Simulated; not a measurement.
Q: HfO$_{2}$ in space group P2_1/c (No. 14; Hf on 4e, O on 4e, O on 4e) is relaxed with the unnamed program at the r²SCAN level (PAW). What lattice parameters of the conventional cell result?

A: a = 5.114 Å, b = 5.182 Å, c = 5.295 Å, β = 99.5°.

Q: Give the free coordinates with the occupied sites.

A: In one choice of origin and axes:

```csv
atom,site,symmetry,x,y,z
Hf,4e,1,0.2762,0.0418,0.2082
O,4e,1,0.5520,0.2577,0.0215
O,4e,1,0.0701,0.3338,0.3440
```

Q: Is it a metal or does it have a gap at this level?

A: A gap of 4.59 eV, indirect.

Measured, for comparison: gap (eV) 5.70 [temperature not stated; as given in Kamal Choudhary, Qin Zhang, Andrew C.E. Reid et al., Scientific Data (2018), arXiv:1804.01032] against 4.59 (no spin–orbit coupling). The calculation is for a static lattice.

The r²SCAN relaxation kept the symmetry of its start. The run is not spin-polarised. Spin–orbit coupling is left out wherever it is not named.

Potentials: the later of the program's two PAW sets.
